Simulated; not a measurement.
**Question.** Te₂Pt in space group P-3m1 (No. 164; Te on 2d, Pt on 1a) is relaxed with r²SCAN (plane waves, PAW). What lattice parameters of the conventional cell result?

**Answer.** a = 4.048 Å, c = 5.495 Å.

**Question.** Give the free coordinates with the occupied sites.

**Answer.** In one choice of origin and axes:

```tsv
atom	site	symmetry	x	y	z
Te	2d	3m.	0.3333	0.6667	0.2485
Pt	1a	-3m.	0.0000	0.0000	0.0000
```

**Question.** Is it a metal or does it have a gap at this level?

**Answer.** No gap at this level.

Measured, for comparison: a (Å) 4.026 [temperature not stated; as given in arXiv:2312.15371] against 4.048; c (Å) 5.221 [temperature not stated; as given in arXiv:2312.15371] against 5.495. The calculation is for a static lattice.

Symmetry was held in the r²SCAN relaxation. No spin polarisation was allowed. A crystal of weakly bound layers computed without a dispersion correction: the cell and the soft elastic constants depend strongly on that. Spin–orbit coupling is left out wherever it is not named.

Potentials: the earlier of the program's two PAW sets. The files were generated under PBE; for other functionals the program regenerates the frozen cores, and for LDA and PBEsol the local potential too.
